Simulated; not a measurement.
# MgNaH (triplet): PBE, BLYP, r2SCAN, B97M-V, PBE0, B3LYP over vertical spin and charge gaps, def2-QZVPP

Aim: run MgNaH (triplet) with these functionals over vertical spin and charge gaps, and hold them against the top wave-function level at the same points.

Method: def2-QZVPP, all electrons in the functionals; program: unnamed code, Gaussian basis.

Plan: PBE, BLYP, r2SCAN, B97M-V, PBE0, B3LYP, at charge 0, triplet; charge 0, singlet; charge 0, quintet; charge 1, doublet; charge 1, quartet.

2 further runs of the same task are left out: 2 set aside as unsound or not needed.

### Step 1. The geometry

The geometry is a PBE0/def2-TZVP stationary point (not a proven minimum).

3 atoms, charge 0, spin multiplicity 3.

Atoms are counted from 1 here; the program's logs count them from 0.

Bond lengths: Na1–H3 2.303 Å, Mg2–H3 1.787 Å. Angles: Na1–H3–Mg2 102.6°.

No dispersion term is added; B97M-V holds VV10 nonlocal correlation. B3LYP takes the VWN-RPA correlation.

The geometry shown and the zero of energy belong to the point charge 0, triplet. The yardstick, UCCSD(T), and other wave-function levels (R restricted, U unrestricted, valence and pair active spaces) come from earlier runs.

### Step 2. PBE, charge 0, triplet

in.yaml

```yaml
crystal:
  periodic: [false, false, false]
  atoms:
    - {symbol: Na, position_ang: [0.000000, -0.017203, 1.655080]}
    - {symbol: Mg, position_ang: [0.000000, -0.034486, -1.553710]}
    - {symbol: H, position_ang: [0.000000, 1.223936, -0.284730]}
basis:
  gaussian: {orbitals: "def2-QZVPP.json"}
magnetization: {spin_polarized: true, initial_magnetization: 2}
hamiltonian: {xc: {name: PBE}}
output: {orbitals: {seedname: orbitals}}
```

Started as:

```console
dft run in.yaml --threads 1 --pin off --events-out ev --progress --plain --max-ram 2393MiB
```

The log of the run (excerpt; [...] marks lines left out):

```text
Functional definition: PBE
  name "PBE"
  cite "Perdew, Burke & Ernzerhof, Phys. Rev. Lett. 77, 3865 (1996) doi:10.1103/PhysRevLett.77.3865"
  parent pbe
[...]
781 factors; their error is unknown
[...]
mean field -9869.12485340 eV, -362.6836488292 hartree, gradient 3.1e-5 eV, S^2 2.001178; 6 other end points of the search recorded, 0 dependent functions left out
reference -9869.12490682 eV, -362.6836507927 hartree; 13, 11 occupied and 138, 140 virtual orbitals, 781 factors
Total energy: -9869.12490682 eV, -362.6836507927 hartree
```

It took 12 s on 1 thread of Arm Neoverse V1, shared host; peak memory 0.27 GiB.

From the report: ⟨S²⟩ of the determinant 2.001 (pure triplet: 2.00).

### Step 3. PBE, charge 0, singlet

in.yaml: that of step 2 with these lines changed.

```diff
@@ -8,3 +8,3 @@
   gaussian: {orbitals: "def2-QZVPP.json"}
-magnetization: {spin_polarized: true, initial_magnetization: 2}
+magnetization: {spin_polarized: true, initial_magnetization: 0}
 hamiltonian: {xc: {name: PBE}}
```

Launched as before.

The log of the run (excerpt; [...] marks lines left out):

```text
Functional definition: PBE
  name "PBE"
  cite "Perdew, Burke & Ernzerhof, Phys. Rev. Lett. 77, 3865 (1996) doi:10.1103/PhysRevLett.77.3865"
  parent pbe
[...]
781 factors; their error is unknown
[...]
mean field -9869.24615379 eV, -362.6881065365 hartree, gradient 2.7e-5 eV, S^2 0.633943; 11 other end points of the search recorded, 0 dependent functions left out
reference -9869.24620314 eV, -362.6881083499 hartree; 12, 12 occupied and 139, 139 virtual orbitals, 781 factors
Total energy: -9869.24620314 eV, -362.6881083499 hartree
```

Wall time 25 s (1 thread of Arm Neoverse V1, shared host); peak memory 0.3 GiB.

From the report: ⟨S²⟩ of the determinant 0.634 (pure singlet: 0.00). The determinant is far from a pure spin state, so its energy mixes those of several spin states (harmless only where they are near-degenerate, as at dissociation).

From charge 0, triplet: -2.8 kcal/mol.

### Step 4. PBE, charge 0, quintet

in.yaml: that of step 3 with these lines changed.

```diff
@@ -8,3 +8,3 @@
   gaussian: {orbitals: "def2-QZVPP.json"}
-magnetization: {spin_polarized: true, initial_magnetization: 0}
+magnetization: {spin_polarized: true, initial_magnetization: 4}
 hamiltonian: {xc: {name: PBE}}
```

Same command.

The log of the run (excerpt; [...] marks lines left out):

```text
Functional definition: PBE
  name "PBE"
  cite "Perdew, Burke & Ernzerhof, Phys. Rev. Lett. 77, 3865 (1996) doi:10.1103/PhysRevLett.77.3865"
  parent pbe
[...]
781 factors; their error is unknown
[...]
mean field -9864.12101147 eV, -362.4997610303 hartree, gradient 4.0e-6 eV, S^2 6.000042; 4 other end points of the search recorded, 0 dependent functions left out
reference -9864.12106398 eV, -362.4997629599 hartree; 14, 10 occupied and 137, 141 virtual orbitals, 781 factors
Total energy: -9864.12106398 eV, -362.4997629599 hartree
```

Wall time 12 s (1 thread of Arm Neoverse V1, shared host); peak memory 0.29 GiB.

From the report: ⟨S²⟩ of the determinant 6.000 (pure quintet: 6.00).

From charge 0, triplet: +115.4 kcal/mol.

### Step 5. PBE, charge 1, doublet

in.yaml: that of step 4 with these lines changed.

```diff
@@ -8,3 +8,4 @@
   gaussian: {orbitals: "def2-QZVPP.json"}
-magnetization: {spin_polarized: true, initial_magnetization: 4}
+total_charge: 1
+magnetization: {spin_polarized: true, initial_magnetization: 1}
 hamiltonian: {xc: {name: PBE}}
```

The command is unchanged.

The log of the run (excerpt; [...] marks lines left out):

```text
Functional definition: PBE
  name "PBE"
  cite "Perdew, Burke & Ernzerhof, Phys. Rev. Lett. 77, 3865 (1996) doi:10.1103/PhysRevLett.77.3865"
  parent pbe
[...]
781 factors; their error is unknown
[...]
mean field -9864.22495246 eV, -362.5035807912 hartree, gradient 2.5e-5 eV, S^2 0.751718; 1 other end points of the search recorded, 0 dependent functions left out
reference -9864.22500398 eV, -362.5035826845 hartree; 12, 11 occupied and 139, 140 virtual orbitals, 781 factors
Total energy: -9864.22500398 eV, -362.5035826845 hartree
```

Run time: 6 s. Hardware: 1 thread of Arm Neoverse V1, shared host.

From the report: ⟨S²⟩ of the determinant 0.752 (pure doublet: 0.75).

From charge 0, triplet: +113.0 kcal/mol.

### Step 6. PBE, charge 1, quartet

in.yaml: that of step 5 with these lines changed.

```diff
@@ -9,3 +9,3 @@
 total_charge: 1
-magnetization: {spin_polarized: true, initial_magnetization: 1}
+magnetization: {spin_polarized: true, initial_magnetization: 3}
 hamiltonian: {xc: {name: PBE}}
```

Launched as before.

The log of the run (excerpt; [...] marks lines left out):

```text
Functional definition: PBE
  name "PBE"
  cite "Perdew, Burke & Ernzerhof, Phys. Rev. Lett. 77, 3865 (1996) doi:10.1103/PhysRevLett.77.3865"
  parent pbe
[...]
781 factors; their error is unknown
[...]
mean field -9859.32980087 eV, -362.3236872882 hartree, gradient 3.2e-5 eV, S^2 3.750045; 4 other end points of the search recorded, 0 dependent functions left out
reference -9859.32987376 eV, -362.3236899667 hartree; 13, 10 occupied and 138, 141 virtual orbitals, 781 factors
Total energy: -9859.32987376 eV, -362.3236899667 hartree
```

Wall time 11 s (1 thread of Arm Neoverse V1, shared host); peak memory 0.27 GiB.

From the report: ⟨S²⟩ of the determinant 3.750 (pure quartet: 3.75).

From charge 0, triplet: +225.9 kcal/mol.

### Step 7. BLYP, charge 0, triplet

in.yaml: that of step 6 with these lines changed.

```diff
@@ -8,5 +8,3 @@
   gaussian: {orbitals: "def2-QZVPP.json"}
-total_charge: 1
-magnetization: {spin_polarized: true, initial_magnetization: 3}
-hamiltonian: {xc: {name: PBE}}
-output: {orbitals: {seedname: orbitals}}
+magnetization: {spin_polarized: true, initial_magnetization: 2}
+hamiltonian: {xc: {name: BLYP}}
```

Launched as before.

The log of the run (excerpt; [...] marks lines left out):

```text
Functional definition: BLYP
  name "BLYP"
  cite "Becke, Phys. Rev. A 38, 3098 (1988) doi:10.1103/PhysRevA.38.3098"
  cite "Lee, Yang & Parr, Phys. Rev. B 37, 785 (1988) doi:10.1103/PhysRevB.37.785"
[...]
781 factors; their error is unknown
[...]
mean field -9875.82837524 eV, -362.9299987133 hartree, gradient 5.4e-5 eV, S^2 2.001719; 6 other end points of the search recorded, 0 dependent functions left out
reference -9875.82865195 eV, -362.9300088821 hartree; 13, 11 occupied and 138, 140 virtual orbitals, 781 factors
Total energy: -9875.82865195 eV, -362.9300088821 hartree
```

Run time: 15 s. Hardware: 1 thread of Arm Neoverse V1, shared host; peak memory 0.28 GiB.

From the report: ⟨S²⟩ of the determinant 2.002 (pure triplet: 2.00).

### Step 8. BLYP, charge 0, singlet

in.yaml: that of step 7 with these lines changed.

```diff
@@ -8,3 +8,3 @@
   gaussian: {orbitals: "def2-QZVPP.json"}
-magnetization: {spin_polarized: true, initial_magnetization: 2}
+magnetization: {spin_polarized: true, initial_magnetization: 0}
 hamiltonian: {xc: {name: BLYP}}
```

The command is unchanged.

The log of the run (excerpt; [...] marks lines left out):

```text
Functional definition: BLYP
  name "BLYP"
  cite "Becke, Phys. Rev. A 38, 3098 (1988) doi:10.1103/PhysRevA.38.3098"
  cite "Lee, Yang & Parr, Phys. Rev. B 37, 785 (1988) doi:10.1103/PhysRevB.37.785"
[...]
781 factors; their error is unknown
[...]
mean field -9876.01587471 eV, -362.9368891914 hartree, gradient 1.6e-5 eV, S^2 0.587568; 9 other end points of the search recorded, 0 dependent functions left out
reference -9876.01614565 eV, -362.9368991485 hartree; 12, 12 occupied and 139, 139 virtual orbitals, 781 factors
Total energy: -9876.01614565 eV, -362.9368991485 hartree
```

Run time: 29 s. Hardware: 1 thread of Arm Neoverse V1, shared host; peak memory 0.3 GiB.

From the report: ⟨S²⟩ of the determinant 0.588 (pure singlet: 0.00). The determinant is far from a pure spin state, so its energy mixes those of several spin states (harmless only where they are near-degenerate, as at dissociation).

From charge 0, triplet: -4.3 kcal/mol.

### Step 9. BLYP, charge 0, quintet

in.yaml: that of step 8 with these lines changed.

```diff
@@ -8,3 +8,3 @@
   gaussian: {orbitals: "def2-QZVPP.json"}
-magnetization: {spin_polarized: true, initial_magnetization: 0}
+magnetization: {spin_polarized: true, initial_magnetization: 4}
 hamiltonian: {xc: {name: BLYP}}
```

The command is unchanged.

The log of the run (excerpt; [...] marks lines left out):

```text
Functional definition: BLYP
  name "BLYP"
  cite "Becke, Phys. Rev. A 38, 3098 (1988) doi:10.1103/PhysRevA.38.3098"
  cite "Lee, Yang & Parr, Phys. Rev. B 37, 785 (1988) doi:10.1103/PhysRevB.37.785"
[...]
781 factors; their error is unknown
[...]
mean field -9870.44705817 eV, -362.7322389583 hartree, gradient 7.8e-6 eV, S^2 6.000019; 6 other end points of the search recorded, 0 dependent functions left out
reference -9870.44739247 eV, -362.7322512436 hartree; 14, 10 occupied and 137, 141 virtual orbitals, 781 factors
Total energy: -9870.44739247 eV, -362.7322512436 hartree
```

It took 16 s on 1 thread of Arm Neoverse V1, shared host; peak memory 0.3 GiB.

From the report: ⟨S²⟩ of the determinant 6.000 (pure quintet: 6.00).

From charge 0, triplet: +124.1 kcal/mol.

### Step 10. BLYP, charge 1, doublet

in.yaml: that of step 9 with these lines changed.

```diff
@@ -8,3 +8,4 @@
   gaussian: {orbitals: "def2-QZVPP.json"}
-magnetization: {spin_polarized: true, initial_magnetization: 4}
+total_charge: 1
+magnetization: {spin_polarized: true, initial_magnetization: 1}
 hamiltonian: {xc: {name: BLYP}}
```

The command is unchanged.

The log of the run (excerpt; [...] marks lines left out):

```text
Functional definition: BLYP
  name "BLYP"
  cite "Becke, Phys. Rev. A 38, 3098 (1988) doi:10.1103/PhysRevA.38.3098"
  cite "Lee, Yang & Parr, Phys. Rev. B 37, 785 (1988) doi:10.1103/PhysRevB.37.785"
[...]
781 factors; their error is unknown
[...]
mean field -9871.05956426 eV, -362.7547481422 hartree, gradient 3.0e-5 eV, S^2 0.752186; 1 other end points of the search recorded, 0 dependent functions left out
reference -9871.05986838 eV, -362.7547593184 hartree; 12, 11 occupied and 139, 140 virtual orbitals, 781 factors
Total energy: -9871.05986838 eV, -362.7547593184 hartree
```

Wall time 6.5 s (1 thread of Arm Neoverse V1, shared host).

From the report: ⟨S²⟩ of the determinant 0.752 (pure doublet: 0.75).

From charge 0, triplet: +110.0 kcal/mol.

### Step 11. BLYP, charge 1, quartet

in.yaml: that of step 10 with these lines changed.

```diff
@@ -9,3 +9,3 @@
 total_charge: 1
-magnetization: {spin_polarized: true, initial_magnetization: 1}
+magnetization: {spin_polarized: true, initial_magnetization: 3}
 hamiltonian: {xc: {name: BLYP}}
```

The command is unchanged.

The log of the run (excerpt; [...] marks lines left out):

```text
Functional definition: BLYP
  name "BLYP"
  cite "Becke, Phys. Rev. A 38, 3098 (1988) doi:10.1103/PhysRevA.38.3098"
  cite "Lee, Yang & Parr, Phys. Rev. B 37, 785 (1988) doi:10.1103/PhysRevB.37.785"
[...]
781 factors; their error is unknown
[...]
mean field -9865.90304966 eV, -362.5652497259 hartree, gradient 4.5e-5 eV, S^2 3.750018; 4 other end points of the search recorded, 0 dependent functions left out
reference -9865.90343186 eV, -362.5652637713 hartree; 13, 10 occupied and 138, 141 virtual orbitals, 781 factors
Total energy: -9865.90343186 eV, -362.5652637713 hartree
```

Wall time 10 s (1 thread of Arm Neoverse V1, shared host); peak memory 0.27 GiB.

From the report: ⟨S²⟩ of the determinant 3.750 (pure quartet: 3.75).

From charge 0, triplet: +228.9 kcal/mol.

### Step 12. r2SCAN, charge 0, triplet

in.yaml: that of step 11 with these lines changed.

```diff
@@ -8,4 +8,3 @@
   gaussian: {orbitals: "def2-QZVPP.json"}
-total_charge: 1
-magnetization: {spin_polarized: true, initial_magnetization: 3}
-hamiltonian: {xc: {name: BLYP}}
+magnetization: {spin_polarized: true, initial_magnetization: 2}
+hamiltonian: {xc: {name: r2SCAN}}
```

The command is unchanged.

The log of the run (excerpt; [...] marks lines left out):

```text
Functional definition: r2SCAN
  name "r2SCAN"
  cite "Furness, Kaplan, Ning, Perdew & Sun, J. Phys. Chem. Lett. 11, 8208 (2020) doi:10.1021/acs.jpclett.0c02405"
  cite "Furness, Kaplan, Ning, Perdew & Sun, J. Phys. Chem. Lett. 11, 9248 (2020) doi:10.1021/acs.jpclett.0c03077"
  parent r2scan
[...]
781 factors; their error is unknown
[...]
mean field -9874.14761878 eV, -362.8682320526 hartree, gradient 3.7e-5 eV, S^2 2.002987; 5 other end points of the search recorded, 0 dependent functions left out
reference -9874.14765371 eV, -362.8682333361 hartree; 13, 11 occupied and 138, 140 virtual orbitals, 781 factors
Total energy: -9874.14765371 eV, -362.8682333361 hartree
```

It took 21 s on 1 thread of Arm Neoverse V1, shared host; peak memory 0.32 GiB.

From the report: ⟨S²⟩ of the determinant 2.003 (pure triplet: 2.00).

### Step 13. r2SCAN, charge 0, singlet

in.yaml: that of step 12 with these lines changed.

```diff
@@ -8,3 +8,3 @@
   gaussian: {orbitals: "def2-QZVPP.json"}
-magnetization: {spin_polarized: true, initial_magnetization: 2}
+magnetization: {spin_polarized: true, initial_magnetization: 0}
 hamiltonian: {xc: {name: r2SCAN}}
```

The command is unchanged.

The log of the run (excerpt; [...] marks lines left out):

```text
Functional definition: r2SCAN
  name "r2SCAN"
  cite "Furness, Kaplan, Ning, Perdew & Sun, J. Phys. Chem. Lett. 11, 8208 (2020) doi:10.1021/acs.jpclett.0c02405"
  cite "Furness, Kaplan, Ning, Perdew & Sun, J. Phys. Chem. Lett. 11, 9248 (2020) doi:10.1021/acs.jpclett.0c03077"
  parent r2scan
[...]
781 factors; their error is unknown
[...]
mean field -9874.24693091 eV, -362.8718817059 hartree, gradient 2.3e-5 eV, S^2 0.692152; 6 other end points of the search recorded, 0 dependent functions left out
reference -9874.24697212 eV, -362.8718832203 hartree; 12, 12 occupied and 139, 139 virtual orbitals, 781 factors
Total energy: -9874.24697212 eV, -362.8718832203 hartree
```

Wall time 44 s (1 thread of Arm Neoverse V1, shared host); peak memory 0.37 GiB.

From the report: ⟨S²⟩ of the determinant 0.692 (pure singlet: 0.00). The determinant is far from a pure spin state, so its energy mixes those of several spin states (harmless only where they are near-degenerate, as at dissociation).

From charge 0, triplet: -2.3 kcal/mol.

### Step 14. r2SCAN, charge 0, quintet

in.yaml: that of step 13 with these lines changed.

```diff
@@ -8,3 +8,3 @@
   gaussian: {orbitals: "def2-QZVPP.json"}
-magnetization: {spin_polarized: true, initial_magnetization: 0}
+magnetization: {spin_polarized: true, initial_magnetization: 4}
 hamiltonian: {xc: {name: r2SCAN}}
```

The command is unchanged.

The log of the run (excerpt; [...] marks lines left out):

```text
Functional definition: r2SCAN
  name "r2SCAN"
  cite "Furness, Kaplan, Ning, Perdew & Sun, J. Phys. Chem. Lett. 11, 8208 (2020) doi:10.1021/acs.jpclett.0c02405"
  cite "Furness, Kaplan, Ning, Perdew & Sun, J. Phys. Chem. Lett. 11, 9248 (2020) doi:10.1021/acs.jpclett.0c03077"
  parent r2scan
[...]
781 factors; their error is unknown
[...]
mean field -9869.27185504 eV, -362.6890510398 hartree, gradient 7.6e-6 eV, S^2 6.000126; 4 other end points of the search recorded, 0 dependent functions left out
reference -9869.27188739 eV, -362.6890522290 hartree; 14, 10 occupied and 137, 141 virtual orbitals, 781 factors
Total energy: -9869.27188739 eV, -362.6890522290 hartree
```

Run time: 20 s. Hardware: 1 thread of Arm Neoverse V1, shared host; peak memory 0.32 GiB.

From the report: ⟨S²⟩ of the determinant 6.000 (pure quintet: 6.00).

From charge 0, triplet: +112.4 kcal/mol.

### Step 15. r2SCAN, charge 1, doublet

in.yaml: that of step 14 with these lines changed.

```diff
@@ -8,3 +8,4 @@
   gaussian: {orbitals: "def2-QZVPP.json"}
-magnetization: {spin_polarized: true, initial_magnetization: 4}
+total_charge: 1
+magnetization: {spin_polarized: true, initial_magnetization: 1}
 hamiltonian: {xc: {name: r2SCAN}}
```

Same command.

The log of the run (excerpt; [...] marks lines left out):

```text
Functional definition: r2SCAN
  name "r2SCAN"
  cite "Furness, Kaplan, Ning, Perdew & Sun, J. Phys. Chem. Lett. 11, 8208 (2020) doi:10.1021/acs.jpclett.0c02405"
  cite "Furness, Kaplan, Ning, Perdew & Sun, J. Phys. Chem. Lett. 11, 9248 (2020) doi:10.1021/acs.jpclett.0c03077"
  parent r2scan
[...]
781 factors; their error is unknown
[...]
mean field -9869.36545636 eV, -362.6924908252 hartree, gradient 2.7e-5 eV, S^2 0.754368; 0 other end points of the search recorded, 0 dependent functions left out
reference -9869.36547813 eV, -362.6924916251 hartree; 12, 11 occupied and 139, 140 virtual orbitals, 781 factors
Total energy: -9869.36547813 eV, -362.6924916251 hartree
```

It took 10 s on 1 thread of Arm Neoverse V1, shared host; peak memory 0.3 GiB.

From the report: ⟨S²⟩ of the determinant 0.754 (pure doublet: 0.75).

From charge 0, triplet: +110.3 kcal/mol.

### Step 16. r2SCAN, charge 1, quartet

in.yaml: that of step 15 with these lines changed.

```diff
@@ -9,3 +9,3 @@
 total_charge: 1
-magnetization: {spin_polarized: true, initial_magnetization: 1}
+magnetization: {spin_polarized: true, initial_magnetization: 3}
 hamiltonian: {xc: {name: r2SCAN}}
```

The command is unchanged.

The log of the run (excerpt; [...] marks lines left out):

```text
Functional definition: r2SCAN
  name "r2SCAN"
  cite "Furness, Kaplan, Ning, Perdew & Sun, J. Phys. Chem. Lett. 11, 8208 (2020) doi:10.1021/acs.jpclett.0c02405"
  cite "Furness, Kaplan, Ning, Perdew & Sun, J. Phys. Chem. Lett. 11, 9248 (2020) doi:10.1021/acs.jpclett.0c03077"
  parent r2scan
[...]
781 factors; their error is unknown
[...]
mean field -9864.47611302 eV, -362.5128107716 hartree, gradient 2.3e-5 eV, S^2 3.750124; 4 other end points of the search recorded, 0 dependent functions left out
reference -9864.47614139 eV, -362.5128118141 hartree; 13, 10 occupied and 138, 141 virtual orbitals, 781 factors
Total energy: -9864.47614139 eV, -362.5128118141 hartree
```

Wall time 19 s (1 thread of Arm Neoverse V1, shared host); peak memory 0.32 GiB.

From the report: ⟨S²⟩ of the determinant 3.750 (pure quartet: 3.75).

From charge 0, triplet: +223.0 kcal/mol.

### Step 17. B97M-V, charge 0, triplet

in.yaml: that of step 16 with these lines changed.

```diff
@@ -8,4 +8,3 @@
   gaussian: {orbitals: "def2-QZVPP.json"}
-total_charge: 1
-magnetization: {spin_polarized: true, initial_magnetization: 3}
-hamiltonian: {xc: {name: r2SCAN}}
+magnetization: {spin_polarized: true, initial_magnetization: 2}
+hamiltonian: {xc: {name: B97M-V}}
```

Same command.

The log of the run (excerpt; [...] marks lines left out):

```text
Functional definition: B97M-V
  name "B97M-V"
  cite "Mardirossian & Head-Gordon, J. Chem. Phys. 142, 074111 (2015) doi:10.1063/1.4907719"
  cite "Becke, J. Chem. Phys. 107, 8554 (1997) doi:10.1063/1.475007"
  cite "Vydrov & Van Voorhis, J. Chem. Phys. 133, 244103 (2010) doi:10.1063/1.3521275"
  # Of w^i u^j: cxij and so on, Table III.
[...]
  gx(w, u) = cx00 + cx01*u + cx02*u^2 + (cx10 + cx11*u)*w
[...]
  gos(w, u) = cos00 + cos01*u + cos03*u^3 + cos10*w + cos32*w^3*u^2
[...]
      + integral(e_c_pw_mod_opposite_spin*gos(b97_w_opposite, b97_u_opposite)) + vv10(b, c)
781 factors; their error is unknown
[...]
mean field -9873.51840245 eV, -362.8451087788 hartree, gradient 4.0e-5 eV, S^2 2.001233; 6 other end points of the search recorded, 0 dependent functions left out
reference -9873.51847821 eV, -362.8451115630 hartree; 13, 11 occupied and 138, 140 virtual orbitals, 781 factors
Total energy: -9873.51847821 eV, -362.8451115630 hartree
```

Run time: 56 s. Hardware: 1 thread of Arm Neoverse V1, shared host; peak memory 0.44 GiB.

From the report: ⟨S²⟩ of the determinant 2.001 (pure triplet: 2.00).

### Step 18. B97M-V, charge 0, singlet

in.yaml: that of step 17 with these lines changed.

```diff
@@ -8,3 +8,3 @@
   gaussian: {orbitals: "def2-QZVPP.json"}
-magnetization: {spin_polarized: true, initial_magnetization: 2}
+magnetization: {spin_polarized: true, initial_magnetization: 0}
 hamiltonian: {xc: {name: B97M-V}}
```

Launched as before.

The log of the run (excerpt; [...] marks lines left out):

```text
Functional definition: B97M-V
  name "B97M-V"
  cite "Mardirossian & Head-Gordon, J. Chem. Phys. 142, 074111 (2015) doi:10.1063/1.4907719"
  cite "Becke, J. Chem. Phys. 107, 8554 (1997) doi:10.1063/1.475007"
  cite "Vydrov & Van Voorhis, J. Chem. Phys. 133, 244103 (2010) doi:10.1063/1.3521275"
  # Of w^i u^j: cxij and so on, Table III.
[...]
  gx(w, u) = cx00 + cx01*u + cx02*u^2 + (cx10 + cx11*u)*w
[...]
  gos(w, u) = cos00 + cos01*u + cos03*u^3 + cos10*w + cos32*w^3*u^2
[...]
      + integral(e_c_pw_mod_opposite_spin*gos(b97_w_opposite, b97_u_opposite)) + vv10(b, c)
781 factors; their error is unknown
[...]
mean field -9873.77705461 eV, -362.8546140706 hartree, gradient 1.9e-5 eV, S^2 0.404961; 7 other end points of the search recorded, 0 dependent functions left out
reference -9873.77712797 eV, -362.8546167663 hartree; 12, 12 occupied and 139, 139 virtual orbitals, 781 factors
Total energy: -9873.77712797 eV, -362.8546167663 hartree
```

It took 75 s on 1 thread of Arm Neoverse V1, shared host; peak memory 0.45 GiB.

From the report: ⟨S²⟩ of the determinant 0.405 (pure singlet: 0.00).

From charge 0, triplet: -6.0 kcal/mol.

(Continued in part 2 of 2.)
